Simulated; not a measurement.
# C2H3NS: one molecule under many settings, part 2 of 2

Gaussian basis; the settings change from run to run. The steps go on from the part before.

## 6. B97/x2c-TZVPPall

Options: atoms shaken by 0.03 Å, density fitting with cc-pVTZ-jkfit, a grid of angular degree 23.

File in.yaml:

```yaml
crystal:
  periodic: [false, false, false]
  atoms:
    - {symbol: C, position_ang: [0.123084, 1.025335, -0.069176]}
    - {symbol: N, position_ang: [-0.299054, -0.438779, -0.149099]}
    - {symbol: C, position_ang: [-0.279090, -1.536456, 0.005268]}
    - {symbol: S, position_ang: [-0.141999, -3.102673, 0.231630]}
    - {symbol: H, position_ang: [0.927908, 1.064614, 0.734972]}
    - {symbol: H, position_ang: [-0.765226, 1.581724, 0.315207]}
    - {symbol: H, position_ang: [0.380665, 1.355974, -1.032983]}
basis:
  gaussian: {orbitals: x2c-TZVPPall, fitting: {mean_field: cc-pVTZ-jkfit}, final_grid: {core_spheres: 8, valence_spheres: 7, degree: 23}}
hamiltonian: {xc: {name: B97}}
output: {forces: true}
```

Command:

```sh
> dft run in.yaml --threads 2 --pin off --events-out ev --progress --plain --max-ram 22528MiB --backend cpu
```

The log of the run:

```text
Functional definition: B97
  name "B97"
  cite "Becke, J. Chem. Phys. 107, 8554 (1997) doi:10.1063/1.475007"
  parameter cx = 0.1943
  parameter cx0 = 0.8094
  parameter cx1 = 0.5073
  parameter cx2 = 0.7481
  parameter css0 = 0.1737
  parameter css1 = 2.3487
  parameter css2 = -2.4868
  parameter cos0 = 0.9454
  parameter cos1 = 0.7471
  parameter cos2 = -4.5961
  exchange = spin_sum(e_x_unif_s*poly(b97_u_x, cx0, cx1, cx2)) + cx*exact_x
  correlation = spin_sum(e_c_pw_same_spin*poly(b97_u_same, css0, css1, css2))
      + integral(e_c_pw_opposite_spin*poly(b97_u_opposite, cos0, cos1, cos2))
448 factors; integrals over basis functions are off by at most 1.3e0 eV
mean field evaluation 1: about -14470.2588 eV, gradient 5.9e1 eV
mean field evaluation 2: about -14454.4540 eV, gradient 9.6e1 eV
mean field evaluation 4: about -14477.5206 eV, gradient 7.5e0 eV
mean field evaluation 8: about -14477.6297 eV, gradient 1.8e-1 eV
mean field -14477.62980598 eV, -532.0430820797 hartree, gradient 8.2e-5 eV, S^2 0.000000; 0 other end points of the search recorded, 0 dependent functions left out
the calculation of the forces begins
reference -14477.62982618 eV, -532.0430828223 hartree; 19, 19 occupied and 158, 158 virtual orbitals, 448 factors
Total energy: -14477.62982618 eV, -532.0430828223 hartree
Relativity: scalar
Atom 0 at     0.123084     1.025335    -0.069176 Å, force    -1.307002    -2.624000     2.843779 eV/Å
Atom 1 at    -0.299054    -0.438779    -0.149099 Å, force     0.239662    11.789890    -1.423643 eV/Å
Atom 2 at    -0.279090    -1.536456     0.005268 Å, force     0.719784    -8.864532     1.368572 eV/Å
Atom 3 at    -0.141999    -3.102673     0.231630 Å, force    -0.214849    -0.546925     0.026643 eV/Å
Atom 4 at     0.927908     1.064614     0.734972 Å, force    -0.733618     0.152408    -1.335472 eV/Å
Atom 5 at    -0.765226     1.581724     0.315207 Å, force     0.666168    -0.316257    -0.385177 eV/Å
Atom 6 at     0.380665     1.355974    -1.032983 Å, force     0.629855     0.409417    -1.094703 eV/Å
Dipole moment:     0.110460     0.969863    -0.033318 e Å
```

It took 2.1 s on 2 threads of AMD EPYC 7R13, shared host; peak memory 0.25 GiB.

Largest force 11.878 eV/Å, dipole 4.69 D.

## 7. r2SCAN50/cc-pVDZ

This run has charge +1, multiplicity 2.

File in.yaml:

```yaml
crystal:
  periodic: [false, false, false]
  atoms:
    - {symbol: C, position_ang: [0.090523, 0.980136, -0.033645]}
    - {symbol: N, position_ang: [-0.292005, -0.372199, -0.146276]}
    - {symbol: C, position_ang: [-0.204154, -1.537017, 0.015041]}
    - {symbol: S, position_ang: [-0.162303, -3.105142, 0.185513]}
    - {symbol: H, position_ang: [0.932386, 1.087593, 0.655351]}
    - {symbol: H, position_ang: [-0.746360, 1.576391, 0.335502]}
    - {symbol: H, position_ang: [0.381923, 1.370237, -1.011495]}
basis:
  gaussian: {orbitals: cc-pVDZ}
total_charge: 1
magnetization: {spin_polarized: true, initial_magnetization: 1}
hamiltonian: {xc: {name: r2SCAN50}}
output: {forces: true}
```

Launched as before.

The log of the run:

```text
Functional definition: r2SCAN50
  name "r2SCAN50"
  cite "Bursch, Neugebauer, Ehlert & Grimme, J. Chem. Phys. 156, 134105 (2022) doi:10.1063/5.0086040"
  cite "Furness, Kaplan, Ning, Perdew & Sun, J. Phys. Chem. Lett. 11, 8208 (2020) doi:10.1021/acs.jpclett.0c02405"
  cite "Furness, Kaplan, Ning, Perdew & Sun, J. Phys. Chem. Lett. 11, 9248 (2020) doi:10.1021/acs.jpclett.0c03077"
  parent r2scan
  parameter a = 0.5
  parameter k0 = 0.174
  parameter k1 = 0.065
  parameter a1 = 4.9479
  exchange = (1 - a)*r2scan_x(k0 = k0, k1 = k1, a1 = a1) + a*exact_x
  correlation = r2scan_c
722 factors; integrals over basis functions are off by at most 9.5e-4 eV
mean field evaluation 1: about -14426.1003 eV, gradient 4.0e1 eV
mean field evaluation 2: about -14410.7794 eV, gradient 6.6e1 eV
mean field evaluation 4: about -14434.5178 eV, gradient 4.5e0 eV
mean field evaluation 8: about -14434.7463 eV, gradient 3.1e-1 eV
mean field evaluation 16: about -14434.7504 eV, gradient 2.2e-3 eV
mean field evaluation 32: about -14434.7504 eV, gradient 6.7e-5 eV
mean field -14434.75042732 eV, -530.4672939787 hartree, gradient 7.0e-6 eV, S^2 0.811554; 2 other end points of the search recorded, 0 dependent functions left out
the calculation of the forces begins
reference -14434.75043213 eV, -530.4672941556 hartree; 19, 18 occupied and 56, 57 virtual orbitals, 722 factors
Total energy: -14434.75043213 eV, -530.4672941556 hartree
Atom 0 at     0.090523     0.980136    -0.033645 Å, force     0.283112     0.644440     0.348349 eV/Å
Atom 1 at    -0.292005    -0.372199    -0.146276 Å, force     0.352227    -1.157569     0.250844 eV/Å
Atom 2 at    -0.204154    -1.537017     0.015041 Å, force    -0.214612     2.160681    -0.328191 eV/Å
Atom 3 at    -0.162303    -3.105142     0.185513 Å, force    -0.018933    -1.029737     0.083692 eV/Å
Atom 4 at     0.932386     1.087593     0.655351 Å, force    -0.079210    -0.219269    -0.078954 eV/Å
Atom 5 at    -0.746360     1.576391     0.335502 Å, force    -0.153155    -0.185762    -0.148470 eV/Å
Atom 6 at     0.381923     1.370237    -1.011495 Å, force    -0.169429    -0.212784    -0.127270 eV/Å
Dipole moment:     0.097502     0.375845     0.019543 e Å
```

Run time: 9 s. Hardware: 2 threads of AMD EPYC 7R13, shared host; peak memory 0.27 GiB.

Largest force 2.196 eV/Å, ⟨S²⟩ 0.812.

## 8. rPW86-PBE/def2-TZVPP

in.yaml: that of step 7 with these lines changed.

```diff
@@ -11,6 +11,4 @@
 basis:
-  gaussian: {orbitals: cc-pVDZ}
-total_charge: 1
-magnetization: {spin_polarized: true, initial_magnetization: 1}
-hamiltonian: {xc: {name: r2SCAN50}}
+  gaussian: {orbitals: def2-TZVPP}
+hamiltonian: {xc: {name: rPW86-PBE}}
 output: {forces: true}
```

Launched as before.

The log of the run:

```text
Functional definition: rPW86-PBE
  name "rPW86-PBE"
  cite "Murray, Lee & Langreth, J. Chem. Theory Comput. 5, 2754 (2009) doi:10.1021/ct900365q"
  cite "Perdew, Burke & Ernzerhof, Phys. Rev. Lett. 77, 3865 (1996) doi:10.1103/PhysRevLett.77.3865"
  parent pbe
  exchange = rpw86_x
  correlation = pbe_c
976 factors; their error is unknown
mean field evaluation 1: about -14450.8506 eV, gradient 8.6e1 eV
mean field evaluation 2: about -14360.2333 eV, gradient 1.9e2 eV
mean field evaluation 4: about -14462.6215 eV, gradient 4.9e1 eV
mean field evaluation 8: about -14467.3627 eV, gradient 1.7e-1 eV
mean field evaluation 16: about -14467.3463 eV, gradient 6.5e-3 eV
mean field -14467.34631127 eV, -531.6651706195 hartree, gradient 2.6e-5 eV, S^2 0.000000; 0 other end points of the search recorded, 0 dependent functions left out
the calculation of the forces begins
reference -14467.34640794 eV, -531.6651741724 hartree; 19, 19 occupied and 158, 158 virtual orbitals, 976 factors
Total energy: -14467.34640794 eV, -531.6651741724 hartree
Atom 0 at     0.090523     0.980136    -0.033645 Å, force     0.076025     0.214640     0.027554 eV/Å
Atom 1 at    -0.292005    -0.372199    -0.146276 Å, force    -0.271707     0.977071    -0.255864 eV/Å
Atom 2 at    -0.204154    -1.537017     0.015041 Å, force     0.114392    -0.882352     0.151233 eV/Å
Atom 3 at    -0.162303    -3.105142     0.185513 Å, force     0.011822    -0.559449     0.058725 eV/Å
Atom 4 at     0.932386     1.087593     0.655351 Å, force     0.104589     0.057714     0.078796 eV/Å
Atom 5 at    -0.746360     1.576391     0.335502 Å, force    -0.076952     0.105884     0.040480 eV/Å
Atom 6 at     0.381923     1.370237    -1.011495 Å, force     0.041831     0.086492    -0.100924 eV/Å
Dipole moment:     0.102827     0.710865    -0.002266 e Å
```

It took 4.2 s on 2 threads of AMD EPYC 7R13, shared host; peak memory 0.25 GiB.

Largest force 1.046 eV/Å, dipole 3.45 D.

## 9. wB97/def2-SVPD

in.yaml: that of step 8 with these lines changed.

```diff
@@ -11,4 +11,4 @@
 basis:
-  gaussian: {orbitals: def2-TZVPP}
-hamiltonian: {xc: {name: rPW86-PBE}}
+  gaussian: {orbitals: def2-SVPD}
+hamiltonian: {xc: {name: wB97}}
 output: {forces: true}
```

The command is unchanged.

The log of the run:

```text
Functional definition: wB97
  name "wB97"
  cite "Chai & Head-Gordon, J. Chem. Phys. 128, 084106 (2008) doi:10.1063/1.2834918"
  cite "Becke, J. Chem. Phys. 107, 8554 (1997) doi:10.1063/1.475007"
  parameter omega = 0.4/bohr
  parameter cx1 = 1.13116
  parameter cx2 = -2.74915
  parameter cx3 = 12.0900
  parameter cx4 = -5.71642
  parameter css1 = -2.55352
  parameter css2 = 11.8926
  parameter css3 = -26.9452
  parameter css4 = 17.0927
  parameter cos1 = 3.99051
  parameter cos2 = -17.0066
  parameter cos3 = 1.07292
  parameter cos4 = 8.88211
  # The coefficients of nought are those of the uniform gas.
  exchange = spin_sum(e_x_unif_sr(omega)*poly(b97_u_x, 1, cx1, cx2, cx3, cx4)) + exact_x_lr(omega)
  correlation = spin_sum(e_c_pw_same_spin*poly(b97_u_same, 1, css1, css2, css3, css4))
      + integral(e_c_pw_opposite_spin*poly(b97_u_opposite, 1, cos1, cos2, cos3, cos4))
975 factors; their error is unknown
439 factors; integrals over basis functions are off by at most 4.1e-5 eV
mean field evaluation 1: about -14439.8395 eV, gradient 2.4e1 eV
mean field evaluation 2: about -14439.9471 eV, gradient 2.5e1 eV
mean field evaluation 4: about -14441.1317 eV, gradient 1.0e0 eV
mean field evaluation 8: about -14441.0981 eV, gradient 1.8e-1 eV
mean field evaluation 16: about -14441.0981 eV, gradient 3.2e-5 eV
mean field -14441.09813175 eV, -530.7005678141 hartree, gradient 3.3e-5 eV, S^2 0.000000; 0 other end points of the search recorded, 0 dependent functions left out
the calculation of the forces begins
reference -14441.09811866 eV, -530.7005673329 hartree; 19, 19 occupied and 92, 92 virtual orbitals, 975 factors
Total energy: -14441.09811866 eV, -530.7005673329 hartree
Atom 0 at     0.090523     0.980136    -0.033645 Å, force     0.000822     0.291410    -0.027280 eV/Å
Atom 1 at    -0.292005    -0.372199    -0.146276 Å, force    -0.015496     0.044250    -0.016753 eV/Å
Atom 2 at    -0.204154    -1.537017     0.015041 Å, force    -0.084034    -0.105710    -0.040342 eV/Å
Atom 3 at    -0.162303    -3.105142     0.185513 Å, force     0.029086    -0.487329     0.062012 eV/Å
Atom 4 at     0.932386     1.087593     0.655351 Å, force     0.200303     0.007491     0.165214 eV/Å
Atom 5 at    -0.746360     1.576391     0.335502 Å, force    -0.206515     0.155035     0.096103 eV/Å
Atom 6 at     0.381923     1.370237    -1.011495 Å, force     0.075834     0.094853    -0.238955 eV/Å
Dipole moment:     0.103271     0.802777    -0.010555 e Å
```

Wall time 3.9 s (2 threads of AMD EPYC 7R13, shared host); peak memory 0.25 GiB.

Largest force 0.492 eV/Å, dipole 3.89 D.

## 10. RPA/def2-SVP

Set apart from the defaults: unrestricted orbitals, density fitting with def2-universal-jkfit.

in.yaml: that of step 9 with these lines changed.

```diff
@@ -11,4 +11,5 @@
 basis:
-  gaussian: {orbitals: def2-SVPD}
-hamiltonian: {xc: {name: wB97}}
-output: {forces: true}
+  gaussian: {orbitals: def2-SVP, fitting: {mean_field: def2-universal-jkfit}}
+magnetization: {spin_polarized: true, initial_magnetization: 0}
+hamiltonian: {xc: {name: HF}}
+correlation: {method: rpa}
```

Same command.

The log of the run:

```text
Functional definition: HF
  name "HF"
  cite "Fock, Z. Phys. 61, 126 (1930) doi:10.1007/BF01340294"
  parent pbe
  exchange = exact_x
  correlation = 0
409 factors; integrals over basis functions are off by at most 2.5e-1 eV
mean field evaluation 1: about -14399.3877 eV, gradient 1.6e1 eV
mean field evaluation 2: about -14400.4549 eV, gradient 9.1e0 eV
mean field evaluation 4: about -14400.8215 eV, gradient 4.5e-1 eV
mean field -14400.82328660 eV, -529.2204945538 hartree, gradient 8.1e-7 eV, S^2 0.000000; 0 other end points of the search recorded, 0 dependent functions left out
8 core orbitals not correlated: weight in the atoms' cores, before any rotation towards them, 1.000 or more for the frozen orbitals, at most 0.000 for the correlated occupied ones
reference -14400.82328660 eV, -529.2204945538 hartree; 11, 11 occupied and 56, 56 virtual orbitals, 409 factors
Total energy: -14417.49518260 eV, -529.8331754312 hartree
```

Run time: 0.66 s. Hardware: 2 threads of AMD EPYC 7R13, shared host.

⟨S²⟩ 0.000.

## 11. The runs in one table

```csv
level,charge,multiplicity,geometry,functions,energy (eV),time
wB97X-V/aug-cc-pVTZ,0,1,shaken,257,-14443.741,14 s
PBE-QIDH/cc-pVDZ,0,1,shaken,75,-14435.677,1 s
B3LYP/def2-TZVPD,0,1,relaxed,184,-14450.401,2.7 s
r2SCANh/pcseg-2,0,1,shaken,166,-14440.535,2.5 s
B97/x2c-TZVPPall,0,1,shaken,177,-14477.630,2.1 s
r2SCAN50/cc-pVDZ,1,2,relaxed,75,-14434.750,9 s
rPW86-PBE/def2-TZVPP,0,1,relaxed,177,-14467.346,4.2 s
wB97/def2-SVPD,0,1,relaxed,111,-14441.098,3.9 s
RPA/def2-SVP,0,1,relaxed,75,-14417.495,0.66 s
```

## 12. Outcome

The summary covers parts 1 to 2.

| quantity | value |
| --- | --- |
| runs | 9 |
| quickest | RPA/def2-SVP, 0.66 s |
| slowest | wB97X-V/aug-cc-pVTZ, 14 s |
| spread of total energies, same state and geometry | 49.9 eV |
| dipole, same state and geometry | 3.45 to 3.89 D |

Run time spans a factor of 21, from RPA/def2-SVP to wB97X-V/aug-cc-pVTZ. The jobs differ in tasks and options as well as level. The totals spread over 50 eV; they can't be compared across methods or bases. At the PBE0-D4/def2-TZVP geometry and in the same state, runs without warnings or point charges leave forces up to 1.05 eV/Å (rPW86-PBE/def2-TZVPP), against 18.0 eV/Å where the atoms were moved. At that geometry and state the dipole changes by 13 % between the lowest and highest value.
